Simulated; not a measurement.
# AlPH (quartet): PBE, BLYP, r2SCAN, B97M-V, PBE0, B3LYP over vertical spin and charge gaps, def2-QZVPP

How well do these functionals follow the top wave-function level for AlPH (quartet) over vertical spin and charge gaps?

Method: def2-QZVPP, all electrons in the functionals; program: unnamed code, Gaussian basis.

The runs, in order: PBE, BLYP, r2SCAN, B97M-V, PBE0, B3LYP, at charge 0, quartet; charge 0, doublet; charge 0, sextet; charge 1, triplet; charge 1, quintet.

## (1) The geometry

The geometry is a PBE0/def2-TZVP stationary point (not a proven minimum).

3 atoms, charge 0, spin multiplicity 4.

Atoms are counted from 1 here; the program's logs count them from 0.

Bond lengths: Al1–P2 2.386 Å, Al1–H3 1.614 Å. Angles: P2–Al1–H3 114.3°.

No dispersion term is added; B97M-V holds VV10 nonlocal correlation. B3LYP takes the VWN-RPA correlation.

The geometry shown and the zero of energy belong to the point charge 0, quartet. The yardstick, UCCSD(T), and other wave-function levels (R restricted, U unrestricted, valence and pair active spaces) come from earlier runs.

## (2) PBE, charge 0, quartet

Contents of in.yaml:

```yaml
crystal:
  periodic: [false, false, false]
  atoms:
    - {symbol: Al, position_ang: [0.000000, -0.107696, 1.237712]}
    - {symbol: P, position_ang: [0.000000, 0.051009, -1.143237]}
    - {symbol: H, position_ang: [0.000000, 1.315423, 1.999097]}
basis:
  gaussian: {orbitals: "def2-QZVPP.json"}
magnetization: {spin_polarized: true, initial_magnetization: 3}
hamiltonian: {xc: {name: PBE}}
output: {orbitals: {seedname: orbitals}}
```

On the command line:

```
dft run in.yaml --threads 2 --pin off --events-out ev --progress --plain --max-ram 24576MiB --backend cuda --devices 0, --max-vram 18GiB
```

The program printed, shortened:

```text
Functional definition: PBE
  name "PBE"
  cite "Perdew, Burke & Ernzerhof, Phys. Rev. Lett. 77, 3865 (1996) doi:10.1103/PhysRevLett.77.3865"
  parent pbe
[...]
754 factors; their error is unknown
[...]
mean field -15891.82658706 eV, -584.0138552075 hartree, gradient 3.7e-5 eV, S^2 3.755426; 4 other end points of the search recorded, 0 dependent functions left out
reference -15891.82663054 eV, -584.0138568055 hartree; 16, 13 occupied and 154, 157 virtual orbitals, 754 factors
Total energy: -15891.82663054 eV, -584.0138568055 hartree
```

It took 11 s on 1 × H100 (card shared with other runs) with 2 threads of AMD EPYC 7R13, shared host; peak host memory 0.79 GiB.

From the report: ⟨S²⟩ of the determinant 3.755 (pure quartet: 3.75).

## (3) PBE, charge 0, doublet

in.yaml, as its differences from that of step 2:

```diff
@@ -8,3 +8,3 @@
   gaussian: {orbitals: "def2-QZVPP.json"}
-magnetization: {spin_polarized: true, initial_magnetization: 3}
+magnetization: {spin_polarized: true, initial_magnetization: 1}
 hamiltonian: {xc: {name: PBE}}
```

The command is unchanged.

The program printed, shortened:

```text
Functional definition: PBE
  name "PBE"
  cite "Perdew, Burke & Ernzerhof, Phys. Rev. Lett. 77, 3865 (1996) doi:10.1103/PhysRevLett.77.3865"
  parent pbe
[...]
754 factors; their error is unknown
[...]
mean field -15892.16084371 eV, -584.0261389127 hartree, gradient 1.3e-6 eV, S^2 1.251965; 14 other end points of the search recorded, 0 dependent functions left out
reference -15892.16088470 eV, -584.0261404192 hartree; 15, 14 occupied and 155, 156 virtual orbitals, 754 factors
Total energy: -15892.16088470 eV, -584.0261404192 hartree
```

Wall time 20 s (1 × H100 (card shared with other runs) with 2 threads of AMD EPYC 7R13, shared host); peak host memory 0.8 GiB.

From the report: ⟨S²⟩ of the determinant 1.252 (pure doublet: 0.75). The determinant is far from a pure spin state, so its energy mixes those of several spin states (harmless only where they are near-degenerate, as at dissociation).

From charge 0, quartet: -0.334 eV.

## (4) PBE, charge 0, sextet

in.yaml, as its differences from that of step 3:

```diff
@@ -8,3 +8,3 @@
   gaussian: {orbitals: "def2-QZVPP.json"}
-magnetization: {spin_polarized: true, initial_magnetization: 1}
+magnetization: {spin_polarized: true, initial_magnetization: 5}
 hamiltonian: {xc: {name: PBE}}
```

Same command.

The program printed, shortened:

```text
Functional definition: PBE
  name "PBE"
  cite "Perdew, Burke & Ernzerhof, Phys. Rev. Lett. 77, 3865 (1996) doi:10.1103/PhysRevLett.77.3865"
  parent pbe
[...]
754 factors; their error is unknown
[...]
mean field -15888.34522159 eV, -583.8859173863 hartree, gradient 1.5e-5 eV, S^2 8.752568; 0 other end points of the search recorded, 0 dependent functions left out
reference -15888.34526986 eV, -583.8859191603 hartree; 17, 12 occupied and 153, 158 virtual orbitals, 754 factors
Total energy: -15888.34526986 eV, -583.8859191603 hartree
```

Run time: 9 s. Hardware: 1 × H100 (card shared with other runs) with 2 threads of AMD EPYC 7R13, shared host; peak host memory 0.78 GiB.

From the report: ⟨S²⟩ of the determinant 8.753 (pure sextet: 8.75).

From charge 0, quartet: +3.481 eV.

## (5) PBE, charge 1, triplet

in.yaml, as its differences from that of step 4:

```diff
@@ -8,3 +8,4 @@
   gaussian: {orbitals: "def2-QZVPP.json"}
-magnetization: {spin_polarized: true, initial_magnetization: 5}
+total_charge: 1
+magnetization: {spin_polarized: true, initial_magnetization: 2}
 hamiltonian: {xc: {name: PBE}}
```

Launched as before.

The program printed, shortened:

```text
Functional definition: PBE
  name "PBE"
  cite "Perdew, Burke & Ernzerhof, Phys. Rev. Lett. 77, 3865 (1996) doi:10.1103/PhysRevLett.77.3865"
  parent pbe
[...]
754 factors; their error is unknown
[...]
mean field -15884.41889579 eV, -583.7416275743 hartree, gradient 3.3e-5 eV, S^2 2.014691; 3 other end points of the search recorded, 0 dependent functions left out
reference -15884.41893715 eV, -583.7416290944 hartree; 15, 13 occupied and 155, 157 virtual orbitals, 754 factors
Total energy: -15884.41893715 eV, -583.7416290944 hartree
```

Wall time 22 s (1 × H100 (card shared with other runs) with 2 threads of AMD EPYC 7R13, shared host); peak host memory 0.77 GiB.

From the report: ⟨S²⟩ of the determinant 2.015 (pure triplet: 2.00).

From charge 0, quartet: +7.408 eV.

## (6) PBE, charge 1, quintet

in.yaml, as its differences from that of step 5:

```diff
@@ -9,3 +9,3 @@
 total_charge: 1
-magnetization: {spin_polarized: true, initial_magnetization: 2}
+magnetization: {spin_polarized: true, initial_magnetization: 4}
 hamiltonian: {xc: {name: PBE}}
```

Launched as before.

The program printed, shortened:

```text
Functional definition: PBE
  name "PBE"
  cite "Perdew, Burke & Ernzerhof, Phys. Rev. Lett. 77, 3865 (1996) doi:10.1103/PhysRevLett.77.3865"
  parent pbe
[...]
754 factors; their error is unknown
[...]
mean field -15882.62181078 eV, -583.6755859186 hartree, gradient 2.0e-5 eV, S^2 6.004749; 0 other end points of the search recorded, 0 dependent functions left out
reference -15882.62185717 eV, -583.6755876234 hartree; 16, 12 occupied and 154, 158 virtual orbitals, 754 factors
Total energy: -15882.62185717 eV, -583.6755876234 hartree
```

It took 9 s on 1 × H100 (card shared with other runs) with 2 threads of AMD EPYC 7R13, shared host; peak host memory 0.78 GiB.

From the report: ⟨S²⟩ of the determinant 6.005 (pure quintet: 6.00).

From charge 0, quartet: +9.205 eV.

## (7) BLYP, charge 0, quartet

in.yaml, as its differences from that of step 6:

```diff
@@ -8,5 +8,3 @@
   gaussian: {orbitals: "def2-QZVPP.json"}
-total_charge: 1
-magnetization: {spin_polarized: true, initial_magnetization: 4}
-hamiltonian: {xc: {name: PBE}}
-output: {orbitals: {seedname: orbitals}}
+magnetization: {spin_polarized: true, initial_magnetization: 3}
+hamiltonian: {xc: {name: BLYP}}
```

Same command.

The program printed, shortened:

```text
Functional definition: BLYP
  name "BLYP"
  cite "Becke, Phys. Rev. A 38, 3098 (1988) doi:10.1103/PhysRevA.38.3098"
  cite "Lee, Yang & Parr, Phys. Rev. B 37, 785 (1988) doi:10.1103/PhysRevB.37.785"
[...]
754 factors; their error is unknown
[...]
mean field -15900.06624890 eV, -584.3166571951 hartree, gradient 5.9e-5 eV, S^2 3.754548; 4 other end points of the search recorded, 0 dependent functions left out
reference -15900.06652916 eV, -584.3166674944 hartree; 16, 13 occupied and 154, 157 virtual orbitals, 754 factors
Total energy: -15900.06652916 eV, -584.3166674944 hartree
```

Wall time 9.5 s (1 × H100 (card shared with other runs) with 2 threads of AMD EPYC 7R13, shared host); peak host memory 0.78 GiB.

From the report: ⟨S²⟩ of the determinant 3.755 (pure quartet: 3.75).

## (8) BLYP, charge 0, doublet

in.yaml, as its differences from that of step 7:

```diff
@@ -8,3 +8,3 @@
   gaussian: {orbitals: "def2-QZVPP.json"}
-magnetization: {spin_polarized: true, initial_magnetization: 3}
+magnetization: {spin_polarized: true, initial_magnetization: 1}
 hamiltonian: {xc: {name: BLYP}}
```

The command is unchanged.

The program printed, shortened:

```text
Functional definition: BLYP
  name "BLYP"
  cite "Becke, Phys. Rev. A 38, 3098 (1988) doi:10.1103/PhysRevA.38.3098"
  cite "Lee, Yang & Parr, Phys. Rev. B 37, 785 (1988) doi:10.1103/PhysRevB.37.785"
[...]
754 factors; their error is unknown
[...]
mean field -15900.46278939 eV, -584.3312297894 hartree, gradient 2.5e-6 eV, S^2 1.147580; 12 other end points of the search recorded, 0 dependent functions left out
reference -15900.46306824 eV, -584.3312400368 hartree; 15, 14 occupied and 155, 156 virtual orbitals, 754 factors
Total energy: -15900.46306824 eV, -584.3312400368 hartree
```

Wall time 23 s (1 × H100 (card shared with other runs) with 2 threads of AMD EPYC 7R13, shared host); peak host memory 0.8 GiB.

From the report: ⟨S²⟩ of the determinant 1.148 (pure doublet: 0.75).

From charge 0, quartet: -0.397 eV.

## (9) BLYP, charge 0, sextet

in.yaml, as its differences from that of step 8:

```diff
@@ -8,3 +8,3 @@
   gaussian: {orbitals: "def2-QZVPP.json"}
-magnetization: {spin_polarized: true, initial_magnetization: 1}
+magnetization: {spin_polarized: true, initial_magnetization: 5}
 hamiltonian: {xc: {name: BLYP}}
```

Launched as before.

The program printed, shortened:

```text
Functional definition: BLYP
  name "BLYP"
  cite "Becke, Phys. Rev. A 38, 3098 (1988) doi:10.1103/PhysRevA.38.3098"
  cite "Lee, Yang & Parr, Phys. Rev. B 37, 785 (1988) doi:10.1103/PhysRevB.37.785"
[...]
754 factors; their error is unknown
[...]
mean field -15896.35576257 eV, -584.1802993374 hartree, gradient 8.5e-6 eV, S^2 8.753305; 0 other end points of the search recorded, 0 dependent functions left out
reference -15896.35605167 eV, -584.1803099617 hartree; 17, 12 occupied and 153, 158 virtual orbitals, 754 factors
Total energy: -15896.35605167 eV, -584.1803099617 hartree
```

It took 9.5 s on 1 × H100 (card shared with other runs) with 2 threads of AMD EPYC 7R13, shared host; peak host memory 0.78 GiB.

From the report: ⟨S²⟩ of the determinant 8.753 (pure sextet: 8.75).

From charge 0, quartet: +3.710 eV.

## (10) BLYP, charge 1, triplet

in.yaml, as its differences from that of step 9:

```diff
@@ -8,3 +8,4 @@
   gaussian: {orbitals: "def2-QZVPP.json"}
-magnetization: {spin_polarized: true, initial_magnetization: 5}
+total_charge: 1
+magnetization: {spin_polarized: true, initial_magnetization: 2}
 hamiltonian: {xc: {name: BLYP}}
```

Same command.

The program printed, shortened:

```text
Functional definition: BLYP
  name "BLYP"
  cite "Becke, Phys. Rev. A 38, 3098 (1988) doi:10.1103/PhysRevA.38.3098"
  cite "Lee, Yang & Parr, Phys. Rev. B 37, 785 (1988) doi:10.1103/PhysRevB.37.785"
[...]
754 factors; their error is unknown
[...]
mean field -15892.85413722 eV, -584.0516169794 hartree, gradient 2.0e-5 eV, S^2 2.010810; 6 other end points of the search recorded, 0 dependent functions left out
reference -15892.85442302 eV, -584.0516274824 hartree; 15, 13 occupied and 155, 157 virtual orbitals, 754 factors
Total energy: -15892.85442302 eV, -584.0516274824 hartree
```

It took 42 s on 1 × H100 (card shared with other runs) with 2 threads of AMD EPYC 7R13, shared host; peak host memory 0.8 GiB.

From the report: ⟨S²⟩ of the determinant 2.011 (pure triplet: 2.00).

From charge 0, quartet: +7.212 eV.

## (11) BLYP, charge 1, quintet

in.yaml, as its differences from that of step 10:

```diff
@@ -9,3 +9,3 @@
 total_charge: 1
-magnetization: {spin_polarized: true, initial_magnetization: 2}
+magnetization: {spin_polarized: true, initial_magnetization: 4}
 hamiltonian: {xc: {name: BLYP}}
```

The command is unchanged.

The program printed, shortened:

```text
Functional definition: BLYP
  name "BLYP"
  cite "Becke, Phys. Rev. A 38, 3098 (1988) doi:10.1103/PhysRevA.38.3098"
  cite "Lee, Yang & Parr, Phys. Rev. B 37, 785 (1988) doi:10.1103/PhysRevB.37.785"
[...]
754 factors; their error is unknown
[...]
mean field -15890.94581504 eV, -583.9814874327 hartree, gradient 5.7e-5 eV, S^2 6.005263; 0 other end points of the search recorded, 0 dependent functions left out
reference -15890.94610482 eV, -583.9814980821 hartree; 16, 12 occupied and 154, 158 virtual orbitals, 754 factors
Total energy: -15890.94610482 eV, -583.9814980821 hartree
```

Wall time 13 s (1 × H100 (card shared with other runs) with 2 threads of AMD EPYC 7R13, shared host); peak host memory 0.78 GiB.

From the report: ⟨S²⟩ of the determinant 6.005 (pure quintet: 6.00).

From charge 0, quartet: +9.120 eV.

## (12) r2SCAN, charge 0, quartet

in.yaml, as its differences from that of step 11:

```diff
@@ -8,4 +8,3 @@
   gaussian: {orbitals: "def2-QZVPP.json"}
-total_charge: 1
-magnetization: {spin_polarized: true, initial_magnetization: 4}
-hamiltonian: {xc: {name: BLYP}}
+magnetization: {spin_polarized: true, initial_magnetization: 3}
+hamiltonian: {xc: {name: r2SCAN}}
```

Launched as before.

The program printed, shortened:

```text
Functional definition: r2SCAN
  name "r2SCAN"
  cite "Furness, Kaplan, Ning, Perdew & Sun, J. Phys. Chem. Lett. 11, 8208 (2020) doi:10.1021/acs.jpclett.0c02405"
  cite "Furness, Kaplan, Ning, Perdew & Sun, J. Phys. Chem. Lett. 11, 9248 (2020) doi:10.1021/acs.jpclett.0c03077"
  parent r2scan
[...]
754 factors; their error is unknown
[...]
mean field -15898.39600104 eV, -584.2552767182 hartree, gradient 1.5e-5 eV, S^2 3.761303; 1 other end points of the search recorded, 0 dependent functions left out
reference -15898.39601997 eV, -584.2552774141 hartree; 16, 13 occupied and 154, 157 virtual orbitals, 754 factors
Total energy: -15898.39601997 eV, -584.2552774141 hartree
```

It took 6.5 s on 1 × H100 (card shared with other runs) with 2 threads of AMD EPYC 7R13, shared host; peak host memory 0.8 GiB.

From the report: ⟨S²⟩ of the determinant 3.761 (pure quartet: 3.75).

## (13) r2SCAN, charge 0, doublet

in.yaml, as its differences from that of step 12:

```diff
@@ -8,3 +8,3 @@
   gaussian: {orbitals: "def2-QZVPP.json"}
-magnetization: {spin_polarized: true, initial_magnetization: 3}
+magnetization: {spin_polarized: true, initial_magnetization: 1}
 hamiltonian: {xc: {name: r2SCAN}}
```

The command is unchanged.

The program printed, shortened:

```text
Functional definition: r2SCAN
  name "r2SCAN"
  cite "Furness, Kaplan, Ning, Perdew & Sun, J. Phys. Chem. Lett. 11, 8208 (2020) doi:10.1021/acs.jpclett.0c02405"
  cite "Furness, Kaplan, Ning, Perdew & Sun, J. Phys. Chem. Lett. 11, 9248 (2020) doi:10.1021/acs.jpclett.0c03077"
  parent r2scan
[...]
754 factors; their error is unknown
[...]
mean field -15898.65882929 eV, -584.2649354783 hartree, gradient 5.3e-6 eV, S^2 1.434360; 12 other end points of the search recorded, 0 dependent functions left out
reference -15898.65884838 eV, -584.2649361798 hartree; 15, 14 occupied and 155, 156 virtual orbitals, 754 factors
Total energy: -15898.65884838 eV, -584.2649361798 hartree
```

Wall time 22 s (1 × H100 (card shared with other runs) with 2 threads of AMD EPYC 7R13, shared host); peak host memory 0.83 GiB.

From the report: ⟨S²⟩ of the determinant 1.434 (pure doublet: 0.75). The determinant is far from a pure spin state, so its energy mixes those of several spin states (harmless only where they are near-degenerate, as at dissociation).

From charge 0, quartet: -0.263 eV.

## (14) r2SCAN, charge 0, sextet

in.yaml, as its differences from that of step 13:

```diff
@@ -8,3 +8,3 @@
   gaussian: {orbitals: "def2-QZVPP.json"}
-magnetization: {spin_polarized: true, initial_magnetization: 1}
+magnetization: {spin_polarized: true, initial_magnetization: 5}
 hamiltonian: {xc: {name: r2SCAN}}
```

Same command.

The program printed, shortened:

```text
Functional definition: r2SCAN
  name "r2SCAN"
  cite "Furness, Kaplan, Ning, Perdew & Sun, J. Phys. Chem. Lett. 11, 8208 (2020) doi:10.1021/acs.jpclett.0c02405"
  cite "Furness, Kaplan, Ning, Perdew & Sun, J. Phys. Chem. Lett. 11, 9248 (2020) doi:10.1021/acs.jpclett.0c03077"
  parent r2scan
[...]
754 factors; their error is unknown
[...]
mean field -15894.98236788 eV, -584.1298280135 hartree, gradient 6.8e-5 eV, S^2 8.755531; 0 other end points of the search recorded, 0 dependent functions left out
reference -15894.98239041 eV, -584.1298288416 hartree; 17, 12 occupied and 153, 158 virtual orbitals, 754 factors
Total energy: -15894.98239041 eV, -584.1298288416 hartree
```

Run time: 9.5 s. Hardware: 1 × H100 (card shared with other runs) with 2 threads of AMD EPYC 7R13, shared host; peak host memory 0.81 GiB.

From the report: ⟨S²⟩ of the determinant 8.756 (pure sextet: 8.75).

From charge 0, quartet: +3.414 eV.

## (15) r2SCAN, charge 1, triplet

in.yaml, as its differences from that of step 14:

```diff
@@ -8,3 +8,4 @@
   gaussian: {orbitals: "def2-QZVPP.json"}
-magnetization: {spin_polarized: true, initial_magnetization: 5}
+total_charge: 1
+magnetization: {spin_polarized: true, initial_magnetization: 2}
 hamiltonian: {xc: {name: r2SCAN}}
```

The command is unchanged.

The program printed, shortened:

```text
Functional definition: r2SCAN
  name "r2SCAN"
  cite "Furness, Kaplan, Ning, Perdew & Sun, J. Phys. Chem. Lett. 11, 8208 (2020) doi:10.1021/acs.jpclett.0c02405"
  cite "Furness, Kaplan, Ning, Perdew & Sun, J. Phys. Chem. Lett. 11, 9248 (2020) doi:10.1021/acs.jpclett.0c03077"
  parent r2scan
[...]
754 factors; their error is unknown
[...]
mean field -15890.81692613 eV, -583.9767508526 hartree, gradient 5.9e-6 eV, S^2 2.025502; 2 other end points of the search recorded, 0 dependent functions left out
reference -15890.81694150 eV, -583.9767514175 hartree; 15, 13 occupied and 155, 157 virtual orbitals, 754 factors
Total energy: -15890.81694150 eV, -583.9767514175 hartree
```

Run time: 12 s. Hardware: 1 × H100 (card shared with other runs) with 2 threads of AMD EPYC 7R13, shared host; peak host memory 0.8 GiB.

From the report: ⟨S²⟩ of the determinant 2.026 (pure triplet: 2.00).

From charge 0, quartet: +7.579 eV.

## (16) r2SCAN, charge 1, quintet

in.yaml, as its differences from that of step 15:

```diff
@@ -9,3 +9,3 @@
 total_charge: 1
-magnetization: {spin_polarized: true, initial_magnetization: 2}
+magnetization: {spin_polarized: true, initial_magnetization: 4}
 hamiltonian: {xc: {name: r2SCAN}}
```

The command is unchanged.

The program printed, shortened:

```text
Functional definition: r2SCAN
  name "r2SCAN"
  cite "Furness, Kaplan, Ning, Perdew & Sun, J. Phys. Chem. Lett. 11, 8208 (2020) doi:10.1021/acs.jpclett.0c02405"
  cite "Furness, Kaplan, Ning, Perdew & Sun, J. Phys. Chem. Lett. 11, 9248 (2020) doi:10.1021/acs.jpclett.0c03077"
  parent r2scan
[...]
754 factors; their error is unknown
[...]
mean field -15889.19404013 eV, -583.9171108922 hartree, gradient 5.2e-5 eV, S^2 6.010833; 0 other end points of the search recorded, 0 dependent functions left out
reference -15889.19405728 eV, -583.9171115225 hartree; 16, 12 occupied and 154, 158 virtual orbitals, 754 factors
Total energy: -15889.19405728 eV, -583.9171115225 hartree
```

Wall time 11 s (1 × H100 (card shared with other runs) with 2 threads of AMD EPYC 7R13, shared host); peak host memory 0.8 GiB.

From the report: ⟨S²⟩ of the determinant 6.011 (pure quintet: 6.00).

From charge 0, quartet: +9.202 eV.

## (17) B97M-V, charge 0, quartet

in.yaml, as its differences from that of step 16:

```diff
@@ -8,4 +8,3 @@
   gaussian: {orbitals: "def2-QZVPP.json"}
-total_charge: 1
-magnetization: {spin_polarized: true, initial_magnetization: 4}
-hamiltonian: {xc: {name: r2SCAN}}
+magnetization: {spin_polarized: true, initial_magnetization: 3}
+hamiltonian: {xc: {name: B97M-V}}
```

Launched as before.

The program printed, shortened:

```text
Functional definition: B97M-V
  name "B97M-V"
  cite "Mardirossian & Head-Gordon, J. Chem. Phys. 142, 074111 (2015) doi:10.1063/1.4907719"
  cite "Becke, J. Chem. Phys. 107, 8554 (1997) doi:10.1063/1.475007"
  cite "Vydrov & Van Voorhis, J. Chem. Phys. 133, 244103 (2010) doi:10.1063/1.3521275"
  # Of w^i u^j: cxij and so on, Table III.
[...]
  gx(w, u) = cx00 + cx01*u + cx02*u^2 + (cx10 + cx11*u)*w
[...]
  gos(w, u) = cos00 + cos01*u + cos03*u^3 + cos10*w + cos32*w^3*u^2
[...]
      + integral(e_c_pw_mod_opposite_spin*gos(b97_w_opposite, b97_u_opposite)) + vv10(b, c)
754 factors; their error is unknown
[...]
mean field -15895.81719089 eV, -584.1605071933 hartree, gradient 4.0e-5 eV, S^2 3.757209; 3 other end points of the search recorded, 0 dependent functions left out
reference -15895.81725360 eV, -584.1605094980 hartree; 16, 13 occupied and 154, 157 virtual orbitals, 754 factors
Total energy: -15895.81725360 eV, -584.1605094980 hartree
```

Wall time 7.5 s (1 × H100 (card shared with other runs) with 2 threads of AMD EPYC 7R13, shared host); peak host memory 0.86 GiB.

From the report: ⟨S²⟩ of the determinant 3.757 (pure quartet: 3.75).

## (18) B97M-V, charge 0, doublet

in.yaml, as its differences from that of step 17:

```diff
@@ -8,3 +8,3 @@
   gaussian: {orbitals: "def2-QZVPP.json"}
-magnetization: {spin_polarized: true, initial_magnetization: 3}
+magnetization: {spin_polarized: true, initial_magnetization: 1}
 hamiltonian: {xc: {name: B97M-V}}
```

The command is unchanged.

The program printed, shortened:

```text
Functional definition: B97M-V
  name "B97M-V"
  cite "Mardirossian & Head-Gordon, J. Chem. Phys. 142, 074111 (2015) doi:10.1063/1.4907719"
  cite "Becke, J. Chem. Phys. 107, 8554 (1997) doi:10.1063/1.475007"
  cite "Vydrov & Van Voorhis, J. Chem. Phys. 133, 244103 (2010) doi:10.1063/1.3521275"
  # Of w^i u^j: cxij and so on, Table III.
[...]
  gx(w, u) = cx00 + cx01*u + cx02*u^2 + (cx10 + cx11*u)*w
[...]
  gos(w, u) = cos00 + cos01*u + cos03*u^3 + cos10*w + cos32*w^3*u^2
[...]
      + integral(e_c_pw_mod_opposite_spin*gos(b97_w_opposite, b97_u_opposite)) + vv10(b, c)
754 factors; their error is unknown
[...]
mean field -15896.11672655 eV, -584.1715149258 hartree, gradient 2.1e-6 eV, S^2 1.257717; 12 other end points of the search recorded, 0 dependent functions left out
reference -15896.11678675 eV, -584.1715171383 hartree; 15, 14 occupied and 155, 156 virtual orbitals, 754 factors
Total energy: -15896.11678675 eV, -584.1715171383 hartree
```

Wall time 23 s (1 × H100 (card shared with other runs) with 2 threads of AMD EPYC 7R13, shared host); peak host memory 0.88 GiB.

From the report: ⟨S²⟩ of the determinant 1.258 (pure doublet: 0.75). The determinant is far from a pure spin state, so its energy mixes those of several spin states (harmless only where they are near-degenerate, as at dissociation).

From charge 0, quartet: -0.300 eV.

(Continued in part 2 of 2.)
